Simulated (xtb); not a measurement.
xtb input (GFN2-xTB):

```bash
xtb mol.xyz --gfn 2 --sp --chrg 1 --uhf 0
```
mol.xyz:
```
4

C      0.00000000    -0.00000000     0.00000000
H     -0.00996657     1.09156801    -0.02069198
H      0.95018374    -0.53760457    -0.01343118
H     -0.94021717    -0.55396344     0.03412316
```

Output:

```
           -------------------------------------------------
          |                Calculation Setup                |
           -------------------------------------------------

           -------------------------------------------------
          |                 G F N 2 - x T B                 |
           -------------------------------------------------

        Reference                      10.1021/acs.jctc.8b01176
      * Hamiltonian:
        H0-scaling (s, p, d)           1.850000    2.230000    2.230000
        zeta-weighting                 0.500000
      * Dispersion:
        s8                             2.700000
        a1                             0.520000
        a2                             5.000000
        s9                             5.000000
      * Repulsion:
        kExp                           1.500000    1.000000
        rExp                           1.000000
      * Coulomb:
        alpha                          2.000000
        third order                    shell-resolved
        anisotropic                    true
        a3                             3.000000
        a5                             4.000000
        cn-shift                       1.200000
        cn-exp                         4.000000
        max-rad                        5.000000

          ...................................................
          :                      SETUP                      :
          :.................................................:
          :  # basis functions                   7          :
          :  # atomic orbitals                   7          :
          :  # shells                            5          :
          :  # electrons                         6          :
          :  max. iterations                   250          :
          :  Hamiltonian                  GFN2-xTB          :
          :  restarted?                      false          :
          :  GBSA solvation                  false          :
          :  PC potential                    false          :
          :  electronic temp.          300.0000000     K    :
          :  accuracy                    1.0000000          :
          :  -> integral cutoff          0.2500000E+02      :
          :  -> integral neglect         0.1000000E-07      :
          :  -> SCF convergence          0.1000000E-05 Eh   :
          :  -> wf. convergence          0.1000000E-03 e    :
          :  Broyden damping             0.4000000          :
          :  net charge                          1          :
          :  unpaired electrons                  0          :
          ...................................................

 iter      E             dE          RMSdq      gap      omega  full diag
   1     -3.0582415 -0.305824E+01  0.119E+01    3.09       0.0  T
   2     -3.0681370 -0.989545E-02  0.725E+00    2.55       1.0  T
   3     -3.0684613 -0.324319E-03  0.530E-01    2.14       1.0  T
   4     -3.0689074 -0.446076E-03  0.173E-01    2.25       1.0  T
   5     -3.0688738  0.335330E-04  0.129E-01    2.21       1.0  T
   6     -3.0689172 -0.433634E-04  0.168E-03    2.24      29.8  T
   7     -3.0689172 -0.523198E-08  0.560E-05    2.24     893.4  T
   8     -3.0689172 -0.308864E-11  0.178E-05    2.24    2814.5  T

   *** convergence criteria satisfied after 8 iterations ***

         #    Occupation            Energy/Eh            Energy/eV
      -------------------------------------------------------------
         1        2.0000           -0.9500164             -25.8513
         2        2.0000           -0.8423685             -22.9220
         3        2.0000           -0.8423685             -22.9220 (HOMO)
         4                         -0.7599826             -20.6802 (LUMO)
         5                         -0.2372849              -6.4569
         6                         -0.0830857              -2.2609
         7                         -0.0830857              -2.2609
      -------------------------------------------------------------
                  HL-Gap            0.0823860 Eh            2.2418 eV
             Fermi-level           -0.8011755 Eh          -21.8011 eV

 SCC (total)                   0 d,  0 h,  0 min,  0.002 sec
 SCC setup                      ...        0 min,  0.000 sec (  5.425%)
 Dispersion                     ...        0 min,  0.000 sec (  1.758%)
 classical contributions        ...        0 min,  0.000 sec (  0.897%)
 integral evaluation            ...        0 min,  0.000 sec ( 10.081%)
 iterations                     ...        0 min,  0.001 sec ( 57.779%)
 molecular gradient             ...        0 min,  0.000 sec ( 17.866%)
 printout                       ...        0 min,  0.000 sec (  5.429%)

         :::::::::::::::::::::::::::::::::::::::::::::::::::::
         ::                     SUMMARY                     ::
         :::::::::::::::::::::::::::::::::::::::::::::::::::::
         :: total energy              -3.019162455977 Eh    ::
         :: gradient norm              0.011238987140 Eh/a0 ::
         :: HOMO-LUMO gap              2.241836284954 eV    ::
         ::.................................................::
         :: SCC energy                -3.068917211389 Eh    ::
         :: -> isotropic ES            0.157313569877 Eh    ::
         :: -> anisotropic ES         -0.023768528687 Eh    ::
         :: -> anisotropic XC          0.016357353794 Eh    ::
         :: -> dispersion             -0.000208517003 Eh    ::
         :: repulsion energy           0.049754755412 Eh    ::
         :: add. restraining           0.000000000000 Eh    ::
         :: total charge               1.000000000000 e     ::
         :::::::::::::::::::::::::::::::::::::::::::::::::::::

           -------------------------------------------------
          |                Property Printout                |
           -------------------------------------------------

    * Orbital Energies and Occupations

         #    Occupation            Energy/Eh            Energy/eV
      -------------------------------------------------------------
         1        2.0000           -0.9500164             -25.8513
         2        2.0000           -0.8423685             -22.9220
         3        2.0000           -0.8423685             -22.9220 (HOMO)
         4                         -0.7599826             -20.6802 (LUMO)
         5                         -0.2372849              -6.4569
         6                         -0.0830857              -2.2609
         7                         -0.0830857              -2.2609
      -------------------------------------------------------------
                  HL-Gap            0.0823860 Eh            2.2418 eV
             Fermi-level           -0.8011755 Eh          -21.8011 eV

     #   Z          covCN         q      C6AA      α(0)
     1   6 C        2.773     0.097    25.842     8.326
     2   1 H        0.924     0.301     0.705     1.313
     3   1 H        0.924     0.301     0.705     1.313
     4   1 H        0.924     0.301     0.705     1.313

 Mol. C6AA /au·bohr⁶  :         57.764474
 Mol. C8AA /au·bohr⁸  :       1302.342794
 Mol. α(0) /au        :         12.265061

Wiberg/Mayer (AO) data.
largest (>0.10) Wiberg bond orders for each atom

 ---------------------------------------------------------------------------
     #   Z sym  total        # sym  WBO       # sym  WBO       # sym  WBO
 ---------------------------------------------------------------------------
     1   6 C    2.726 --     4 H    0.909     3 H    0.909     2 H    0.909
     2   1 H    0.909 --     1 C    0.909
     3   1 H    0.909 --     1 C    0.909
     4   1 H    0.909 --     1 C    0.909
 ---------------------------------------------------------------------------
Note: The following floating-point exceptions are signalling: IEEE_DENORMAL
normal termination of xtb

Topologies differ in total number of bonds
Writing topology from bond orders to xtbtopo.mol

molecular dipole:
                 x           y           z       tot (Debye)
 q only:        0.000       0.000      -0.000
   full:        0.000       0.000      -0.000       0.000
molecular quadrupole (traceless):
                xx          xy          yy          xz          yz          zz
 q only:        0.960      -0.001       0.960      -0.072      -0.055      -1.920
  q+dip:        1.487      -0.002       1.489      -0.112      -0.086      -2.976
   full:        0.579      -0.001       0.580      -0.043      -0.033      -1.159

           -------------------------------------------------
          | TOTAL ENERGY               -3.019162455977 Eh   |
          | GRADIENT NORM               0.011238987140 Eh/α |
          | HOMO-LUMO GAP               2.241836284954 eV   |
           -------------------------------------------------

------------------------------------------------------------------------
------------------------------------------------------------------------
 total:
 SCF:
```
